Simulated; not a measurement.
# CH₂N (doublet): correlated methods under varied settings at distance H1–H2 along a hydrogen transfer = 0.745 Å

What do other methods and options give for CH₂N (doublet) at this geometry, and how long do they take?

Method: the settings change from run to run; program: unnamed code, Gaussian basis.

11 further runs of the same task are left out: 8 that didn't finish, 3 set aside as unsound or not needed.

## 1. The system

The geometry derives from fragments relaxed apart (PBE0/def2-TZVP) and kept rigid, so it is no stationary point. A hydrogen atom is moved between rigid fragments.

4 atoms, charge 0, spin multiplicity 2.

Atoms are counted from 1 here; the program's logs count them from 0.

Bond lengths: H1–H2 0.745 Å, N3–C4 1.160 Å.

## 2. CCSD on UHF/cc-pVDZ

Input file in.yaml:

```yaml
crystal:
  periodic: [false, false, false]
  atoms:
    - {symbol: H, position_ang: [0.000000, 0.000000, -1.650771]}
    - {symbol: H, position_ang: [0.000000, 0.000000, -0.905771]}
    - {symbol: N, position_ang: [0.000000, 0.000000, 1.858313]}
    - {symbol: C, position_ang: [0.000000, 0.000000, 0.698229]}
basis:
  gaussian: {orbitals: cc-pVDZ}
magnetization: {spin_polarized: true, initial_magnetization: 1}
correlation: {method: ccsd, electrons: outside_noble_gas}
accuracy: high
scf: {omitted_lower_state_checks: [cluster_reference]}
```

Command:

```bash
$ dft run in.yaml --threads 1 --pin off --events-out ev --progress --plain --max-ram 2393MiB
```

Log, cut to the lines that bear on the results:

```text
Functional definition: HF
  name "HF"
  cite "Fock, Z. Phys. 61, 126 (1930) doi:10.1007/BF01340294"
  parent pbe
[...]
712 factors; integrals over basis functions are off by at most 2.9e-9 eV
[...]
mean field -2539.53937265 eV, -93.3263505831 hartree, gradient 2.3e-8 eV, S^2 1.100107; 5 other end points of the search recorded, 0 dependent functions left out
2 core orbitals not correlated: weight in the atoms' cores, before any rotation towards them, 1.000 or more for the frozen orbitals, at most 0.000 for the correlated occupied ones
reference -2539.53937265 eV, -93.3263505831 hartree; 6, 5 occupied and 30, 31 virtual orbitals, 712 factors
second order -7.08821484 eV of doubles, -0.00000000 eV of singles
cycle   1  -7.32861143 eV  change   -2.4e-1 eV  update   1.1e-1
[...]
cycle  29  -8.23257102 eV  change   2.2e-10 eV  update  1.4e-10
Total energy: -2547.77194367 eV, -93.6288919880 hartree
Checks for a lower state left out: cluster_reference
```

Run time: 1.8 s. Hardware: 1 thread of Intel Xeon 6975P-C, shared host.

From the report: ⟨S²⟩ of the determinant 1.100 (pure doublet: 0.75); correlation -8.2326 eV; T1 0.067; largest double amplitude 0.10.

## 3. CCSD(T) on ROHF/cc-pVDZ

in.yaml, as its differences from that of step 2:

```diff
@@ -9,5 +9,3 @@
   gaussian: {orbitals: cc-pVDZ}
-magnetization: {spin_polarized: true, initial_magnetization: 1}
-correlation: {method: ccsd, electrons: outside_noble_gas}
-accuracy: high
-scf: {omitted_lower_state_checks: [cluster_reference]}
+magnetization: {spin_polarized: false, initial_magnetization: 1}
+correlation: {method: ccsd_t, electrons: all}
```

Launched as before.

Log, cut to the lines that bear on the results:

```text
Functional definition: HF
  name "HF"
  cite "Fock, Z. Phys. 61, 126 (1930) doi:10.1007/BF01340294"
  parent pbe
[...]
357 factors; integrals over basis functions are off by at most 9.2e-4 eV
[...]
mean field -2539.04317003 eV, -93.3081154732 hartree, gradient 1.1e-6 eV, S^2 0.750000; 4 other end points of the search recorded, 0 dependent functions left out
[...]
determinant -2539.04317003 eV, -93.3081154732 hartree, with singles and doubles -2547.87205098 eV, -93.6325708637 hartree
determinant -2538.06936545 eV, -93.2723288150 hartree, with singles and doubles -2545.78358362 eV, -93.5558211040 hartree
reference -2539.04317003 eV, -93.3081154732 hartree; 8, 7 occupied and 30, 31 virtual orbitals, 357 factors
second order -8.27088321 eV of doubles, -0.11505150 eV of singles
cycle   1  -8.82752186 eV  change    1.4e-3 eV  update   4.0e-3
[...]
cycle   8  -8.83095373 eV  change    1.2e-5 eV  update   1.5e-5
perturbative correction -0.38097633 eV, -0.0140006218 hartree
Total energy: -2548.25510008 eV, -93.6466476586 hartree
```

It took 1.5 s on 1 thread of Intel Xeon 6975P-C, shared host.

From the report: correlation -9.2119 eV; T1 0.034; largest double amplitude 0.10.

## 4. CCSDT on UHF/6-31G

in.yaml, as its differences from that of step 3:

```diff
@@ -8,4 +8,4 @@
 basis:
-  gaussian: {orbitals: cc-pVDZ}
-magnetization: {spin_polarized: false, initial_magnetization: 1}
-correlation: {method: ccsd_t, electrons: all}
+  gaussian: {orbitals: 6-31G}
+magnetization: {spin_polarized: true, initial_magnetization: 1}
+correlation: {method: ccsdt, electrons: outside_noble_gas}
```

The command is unchanged.

Log, cut to the lines that bear on the results:

```text
Functional definition: HF
  name "HF"
  cite "Fock, Z. Phys. 61, 126 (1930) doi:10.1007/BF01340294"
  parent pbe
[...]
485 factors; integrals over basis functions are off by at most 7.2e-8 eV
[...]
mean field -2538.10725250 eV, -93.2737211384 hartree, gradient 3.0e-6 eV, S^2 1.208631; 5 other end points of the search recorded, 0 dependent functions left out
determinant -2538.10725250 eV, -93.2737211384 hartree, with singles and doubles -2544.00929574 eV, -93.4906172270 hartree
determinant -2536.25445915 eV, -93.2056322388 hartree, with singles and doubles -2541.37050885 eV, -93.3936435976 hartree
2 core orbitals not correlated: weight in the atoms' cores, before any rotation towards them, 1.000 or more for the frozen orbitals, at most 0.000 for the correlated occupied ones
reference -2538.10725250 eV, -93.2737211384 hartree; 6, 5 occupied and 14, 15 virtual orbitals, 485 factors
second order -4.73416526 eV of doubles, -0.00000000 eV of singles
cycle   1  -4.87512740 eV  change   -1.4e-1 eV  update   1.2e-1
[...]
cycle  22  -6.14198482 eV  change   -5.5e-7 eV  update   2.0e-7
Total energy: -2544.24923732 eV, -93.4994349175 hartree
```

It took 2.1 s on 1 thread of Intel Xeon 6975P-C, shared host.

From the report: ⟨S²⟩ of the determinant 1.209 (pure doublet: 0.75); correlation -6.1420 eV; T1 0.077; largest double amplitude 0.12.

## 5. BCCD(T) on UHF/6-31++G**

in.yaml, as its differences from that of step 4:

```diff
@@ -8,4 +8,6 @@
 basis:
-  gaussian: {orbitals: 6-31G}
+  gaussian: {orbitals: "6-31++G**"}
 magnetization: {spin_polarized: true, initial_magnetization: 1}
-correlation: {method: ccsdt, electrons: outside_noble_gas}
+correlation: {method: bccd_t, electrons: outside_noble_gas}
+scf: {lower_state_search: off}
+output: {forces: true}
```

Same command.

Log, cut to the lines that bear on the results:

```text
Functional definition: HF
  name "HF"
  cite "Fock, Z. Phys. 61, 126 (1930) doi:10.1007/BF01340294"
  parent pbe
[...]
459 factors; integrals over basis functions are off by at most 1.0e-3 eV
[...]
mean field -2539.46227334 eV, -93.3235172359 hartree, gradient 2.5e-6 eV, S^2 1.107150; 0 other end points of the search recorded, 0 dependent functions left out
2 core orbitals not correlated: weight in the atoms' cores, before any rotation towards them, 1.000 or more for the frozen orbitals, at most 0.000 for the correlated occupied ones
reference -2539.46227334 eV, -93.3235172359 hartree; 6, 5 occupied and 42, 43 virtual orbitals, 459 factors
second order -7.23080492 eV of doubles, -0.00000000 eV of singles
cycle   1  -7.53968726 eV  change   -3.1e-1 eV  update   1.1e-1
[...]
cycle  17  -8.28150259 eV  change    1.8e-6 eV  update   1.3e-6
perturbative correction -0.44715134 eV, -0.0164325088 hartree
[...]
Total energy: -2548.19092728 eV, -93.6442893517 hartree
Atom 0 at     0.000000     0.000000    -1.650771 Å, force    -0.000000     0.000000    -1.306293 eV/Å
Atom 1 at     0.000000     0.000000    -0.905771 Å, force     0.000000     0.000000     0.910263 eV/Å
Atom 2 at     0.000000     0.000000     1.858313 Å, force     0.000000     0.000000     2.965941 eV/Å
Atom 3 at     0.000000     0.000000     0.698229 Å, force    -0.000000    -0.000000    -2.569912 eV/Å
Dipole moment:    -0.000000    -0.000000    -0.516299 e Å
Checks for a lower state left out: starts, cluster_reference, orbital_swaps, neighbouring_geometries, increment
```

Run time: 6.5 s. Hardware: 1 thread of Intel Xeon 6975P-C, shared host; peak memory 0.26 GiB.

From the report: ⟨S²⟩ of the determinant 1.107 (pure doublet: 0.75); correlation -8.7287 eV; largest double amplitude 0.05.

## 6. All runs side by side

Where basis and cores are those of an earlier RCCSDT(Q)/cc-pVDZ run (-2548.2138 eV), and the state is the same kind, the miss against it is given.

```
                   level         correlated  functions  energy (eV)  from RCCSDT(Q) (meV)   time
     CCSD on UHF/cc-pVDZ  outside noble gas         38   -2547.7719                 441.9  1.8 s
 CCSD(T) on ROHF/cc-pVDZ                all         38   -2548.2551                        1.5 s
      CCSDT on UHF/6-31G  outside noble gas         22   -2544.2492                        2.1 s
BCCD(T) on UHF/6-31++G**  outside noble gas         50   -2548.1909                        6.5 s
```

## 7. Summary of results

```
quantity                            value
    runs                                4
quickest   CCSD(T) on ROHF/cc-pVDZ, 1.5 s
 slowest  BCCD(T) on UHF/6-31++G**, 6.5 s
```

Total energies in different bases, with other cores or another treatment of relativity can't be set against each other. BCCD(T) on UHF/6-31++G** took 4 times as long as CCSD(T) on ROHF/cc-pVDZ; the jobs differ in more than the method.
